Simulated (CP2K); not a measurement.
**C4H6 (Bicyclo[1.1.0]butane): PBE/cc-pVDZ**

Aim: the energy change on altering one bond length of C4H6 (Bicyclo[1.1.0]butane) at PBE/cc-pVDZ, from 2 runs. 

The results are computed with CP2K 2026.2.

1 further run of the same task is left out (set aside as unsound or not needed).

**Measured values to compare with.**

From NIST CCCBDB, for the gas: dipole moment 0.68 D.

The runs below are set against these values where they give the same quantity.

## 1. The molecule

The species is C4H6 (10 atoms), meant as a singlet with charge 0. SMILES: `C1C2CC12`. The coordinates come from a PBE0-D4/def2-TZVP relaxation.

Bond lengths: C1–C2 1.489 Å, C2–C3 1.489 Å, C1–C4 1.489 Å, C2–C4 1.478 Å, C3–C4 1.489 Å, C1–H5 1.086 Å, C1–H6 1.091 Å, C2–H7 1.078 Å, C3–H8 1.091 Å, C3–H9 1.086 Å, C4–H10 1.078 Å. Some angles: C1–C2–C3 98.3°, C1–C2–C4 60.3°, C3–C2–C4 60.3°, C2–C1–C4 59.5°, C2–C3–C4 59.5°, C1–C4–C2 60.3°, C1–C4–C3 98.3°, C2–C4–C3 60.3°, C1–C2–H7 130.1°, C3–C2–H7 130.1°.

## 2. A single-point energy at PBE/cc-pVDZ

Input file mol.inp:

```
&GLOBAL
 PROJECT mol
 RUN_TYPE ENERGY
 PRINT_LEVEL MEDIUM
&END

&FORCE_EVAL
 METHOD Quickstep
 &DFT
  BASIS_SET_FILE_NAME ./cc_pvdz.basis
  POTENTIAL_FILE_NAME POTENTIAL
  CHARGE 0
  MULTIPLICITY 1
  ! Quickstep
  &QS
   METHOD GAPW
   EPS_DEFAULT 1.0E-10
  &END
  ! real-space grids
  &MGRID
   CUTOFF 280
   REL_CUTOFF 50
   NGRIDS 4
  &END
  ! no periodic images
  &POISSON
   PERIODIC NONE
   POISSON_SOLVER MULTIPOLE
  &END
  &SCF
   SCF_GUESS ATOMIC
   EPS_SCF 1.0E-06
   MAX_SCF 50
   &OT ON
    MINIMIZER DIIS
    PRECONDITIONER FULL_SINGLE_INVERSE
   &END
   &OUTER_SCF
    EPS_SCF 1.0E-06
    MAX_SCF 10
   &END
  &END
  &XC
   &XC_FUNCTIONAL
    &GGA_X_PBE
    &END
    &GGA_C_PBE
    &END
   &END
  &END
  &PRINT
   &MOMENTS
    PERIODIC F
    REFERENCE COM
    MAX_MOMENT 1
   &END
   &MO_CUBES
    NLUMO 3
    NHOMO -1
    WRITE_CUBE F
   &END
   &LOWDIN ON
   &END
   &HIRSHFELD OFF
   &END
  &END
 &END
 &SUBSYS
  ! vacuum box
  &CELL
   ABC [angstrom] 9.7 10.1 10.4
   PERIODIC NONE
  &END
  &COORD
   C     -0.500360     0.926240    -0.506260
   C     -0.480080    -0.553570    -0.339790
   C      0.234320    -0.614330     0.965540
   C      0.762290     0.222750    -0.147350
   H     -0.581140     1.306650    -1.520300
   H     -0.999060     1.537560     0.247130
   H     -0.700790    -1.335320    -1.047900
   H     -0.206710    -0.123920     1.834450
   H      0.771970    -1.530770     1.190450
   H      1.699560     0.164700    -0.675970
  &END
  &TOPOLOGY
   &CENTER_COORDINATES
   &END
  &END
  &KIND C
   BASIS_SET cc-pVDZ
   POTENTIAL ALL
   LEBEDEV_GRID 194
   RADIAL_GRID 100
  &END
  &KIND H
   BASIS_SET cc-pVDZ
   POTENTIAL ALL
   LEBEDEV_GRID 194
   RADIAL_GRID 100
  &END
 &END
&END
```

The run is started by

```
$ OMP_NUM_THREADS=1 cp2k.psmp mol.inp > mol.out
```

Standard output:

```text
CP2K| version string:                                       CP2K version 2026.2
[...]
 GLOBAL| Method name                                                        CP2K
[...]
 GLOBAL| Run type                                                         ENERGY
[...]
 DFT| Spin restricted Kohn-Sham (RKS) calculation                            RKS
 DFT| Multiplicity                                                             1
[...]
 DFT| Charge                                                                   0
[...]
 FUNCTIONAL| GGA_X_PBE:
[...]
 FUNCTIONAL| GGA_C_PBE:
[...]
 QS| Method:                                                                GAPW
[...]
 QS| Density cutoff [a.u.]:                                                140.0
[...]
 QS| Relative density cutoff [a.u.]:                                        25.0
[...]
                             - Atoms:                                         10
[...]
                             - Spherical basis functions:                     86
[...]
 Number of electrons:                                                         30
[...]
     1 OT DIIS     0.80E-01    0.8     0.45042151      -141.4683684534 -1.41E+02
[...]
    33 OT DIIS     0.80E-01    0.8     0.00000095      -155.7413906388 -1.24E-11
  *** SCF run converged in    33 steps ***
[...]
  Overlap energy of the core charge distribution:               0.00000686338695
  Self energy of the core charge distribution:               -124.91383022942121
  Core Hamiltonian energy:                                    -26.16906921473865
  Hartree energy:                                              50.84782988657376
  Exchange-correlation energy:                                 -9.51409782668073
[...]
                     Mulliken Population Analysis
 #  Atom  Element  Kind  Atomic population                           Net charge
       1     C        1          5.936383                              0.063617
       2     C        1          6.089145                             -0.089145
       3     C        1          5.936259                              0.063741
       4     C        1          6.089090                             -0.089090
       5     H        2          0.979700                              0.020300
       6     H        2          0.985392                              0.014608
       7     H        2          1.009772                             -0.009772
       8     H        2          0.985731                              0.014269
       9     H        2          0.979238                              0.020762
      10     H        2          1.009290                             -0.009290
 # Total charge                             30.000000                 -0.000000
[...]
  Dipole moment [Debye]
    X=  0.3252021E+00 Y= -0.3772510E+00 Z= -0.5521114E+00  Total=      0.7435736
[...]
 HOMO - LUMO gap [eV] :    7.050289
 ENERGY| Total FORCE_EVAL ( QS ) energy [hartree]           -155.741390638808355
[...]
```

Run time: 72 s. Hardware: 1 thread of Arm Neoverse V2, shared host; peak memory 0.57 GiB.

## 3. The distorted shape at the same level

Input file molecule.xyz:

```xyz
10

C     -0.435736     0.621911     0.304974
C     -0.415456    -0.857899     0.471444
C      0.298944    -0.918659     1.776774
C      0.826914    -0.081579     0.663884
H     -0.581140     1.306650    -1.520300
H     -0.934436     1.233231     1.058364
H     -0.636166    -1.639649    -0.236666
H     -0.142086    -0.428249     2.645684
H      0.836594    -1.835099     2.001684
H      1.764184    -0.139629     0.135264
```

Input file mol.inp:

```
&GLOBAL
   PROJECT_NAME mol
   RUN_TYPE ENERGY
   PRINT_LEVEL MEDIUM
&END GLOBAL

&FORCE_EVAL
   METHOD Quickstep
   &DFT
      BASIS_SET_FILE_NAME ./cc_pvdz.basis
      POTENTIAL_FILE_NAME POTENTIAL
      &QS
         METHOD GAPW
         EPS_DEFAULT 1.0E-10
      &END QS
      &MGRID
         CUTOFF 280
         REL_CUTOFF 50
         NGRIDS 4
      &END MGRID
      &POISSON
         PERIODIC NONE
         POISSON_SOLVER MULTIPOLE
      &END POISSON
      &SCF
         SCF_GUESS ATOMIC
         EPS_SCF 1.0E-07
         MAX_SCF 100
         ADDED_MOS 3
         &DIAGONALIZATION
            ALGORITHM STANDARD
         &END DIAGONALIZATION
         &MIXING
            METHOD DIRECT_P_MIXING
            ALPHA 0.4
         &END MIXING
      &END SCF
      &XC
         &XC_FUNCTIONAL
            &GGA_X_PBE
            &END GGA_X_PBE
            &GGA_C_PBE
            &END GGA_C_PBE
         &END XC_FUNCTIONAL
      &END XC
      &PRINT
         &MOMENTS
            PERIODIC F
            REFERENCE COM
            MAX_MOMENT 1
         &END MOMENTS
         &MO ON
            ENERGIES T
            OCCUPATION_NUMBERS T
            NDIGITS 6
            &EACH
               QS_SCF 0
            &END EACH
            ADD_LAST NUMERIC
         &END MO
         &LOWDIN ON
         &END LOWDIN
         &HIRSHFELD OFF
         &END HIRSHFELD
         &MO_MOLDEN ON
            NDIGITS 8
         &END MO_MOLDEN
      &END PRINT
   &END DFT
   &SUBSYS
      &CELL
         ABC 9.7 10.1 11.2
         PERIODIC NONE
      &END CELL
      &TOPOLOGY
         COORD_FILE_NAME molecule.xyz
         COORD_FILE_FORMAT XYZ
         &CENTER_COORDINATES
         &END CENTER_COORDINATES
      &END TOPOLOGY
      &KIND C
         BASIS_SET cc-pVDZ
         POTENTIAL ALL
         LEBEDEV_GRID 194
         RADIAL_GRID 100
      &END KIND
      &KIND H
         BASIS_SET cc-pVDZ
         POTENTIAL ALL
         LEBEDEV_GRID 194
         RADIAL_GRID 100
      &END KIND
   &END SUBSYS
&END FORCE_EVAL
```

The run is started by

```
$ OMP_NUM_THREADS=1 cp2k.psmp mol.inp > mol.out
```

Standard output, shortened:

```text
CP2K| version string:                                       CP2K version 2026.2
[...]
 GLOBAL| Method name                                                        CP2K
[...]
 GLOBAL| Run type                                                         ENERGY
[...]
 DFT| Spin restricted Kohn-Sham (RKS) calculation                            RKS
 DFT| Multiplicity                                                             1
[...]
 DFT| Charge                                                                   0
[...]
 FUNCTIONAL| GGA_X_PBE:
[...]
 FUNCTIONAL| GGA_C_PBE:
[...]
 QS| Method:                                                                GAPW
[...]
 QS| Density cutoff [a.u.]:                                                140.0
[...]
 QS| Relative density cutoff [a.u.]:                                        25.0
[...]
                             - Atoms:                                         10
[...]
                             - Spherical basis functions:                     86
[...]
 Number of electrons:                                                         30
[...]
     1 P_Mix/Diag. 0.40E+00    0.9     0.84661197      -156.4916541838 -1.56E+02
[...]
    16 DIIS/Diag.  0.84E-07    0.9     0.00000009      -155.6240608890 -1.14E-13
  *** SCF run converged in    16 steps ***
[...]
  Overlap energy of the core charge distribution:               0.00000589167373
  Self energy of the core charge distribution:               -124.91383022942121
  Core Hamiltonian energy:                                    -26.52917508658922
  Hartree energy:                                              51.18232701422804
  Exchange-correlation energy:                                 -9.34694528199108
[...]
                     Mulliken Population Analysis
 #  Atom  Element  Kind  Atomic population                           Net charge
       1     C        1          6.032284                             -0.032284
       2     C        1          6.048312                             -0.048312
       3     C        1          5.939483                              0.060517
       4     C        1          6.048161                             -0.048161
       5     H        2          1.035577                             -0.035577
[...]
  Dipole moment [Debye]
    X=  0.5784049E+00 Y= -0.1044157E+01 Z=  0.5026769E+00  Total=      1.2951832
 ENERGY| Total FORCE_EVAL ( QS ) energy [hartree]           -155.624060889019404
[...]
```

Wall time 15 s (1 thread of Arm Neoverse V2, shared host); peak memory 0.62 GiB.

## 4. Summary of results

At PBE/cc-pVDZ:

```
                                                         quantity          value
                                        first shape: total energy  -155.74139 Eh
                                       first shape: dipole moment         0.74 D
                                         first shape: HOMO energy       -5.69 eV
                                         first shape: LUMO energy        1.36 eV
                                       first shape: HOMO–LUMO gap        7.05 eV
                                    distorted shape: total energy  -155.62406 Eh
                                   distorted shape: dipole moment         1.30 D
                                     distorted shape: HOMO energy       -5.94 eV
                                     distorted shape: LUMO energy       -2.54 eV
                                   distorted shape: HOMO–LUMO gap        3.40 eV
energy change with the C1–H5 bond stretched from 1.086 to 1.955 Å       3.193 eV
```

What this shows: One bond (distorted shape) is far stretched, which a spin-restricted single reference describes badly; a broken-symmetry solution may lie lower. With the C1–H5 bond stretched from 1.086 to 1.955 Å the energy rises by 3.19 eV (308 kJ/mol). The first shape isn't relaxed at this level, so the change isn't measured from a minimum. A restricted reference can't describe the breaking bond well at this length. The measured dipole moment is 0.68 D (NIST CCCBDB); the computed value is 0.06 D (9 %) too high.
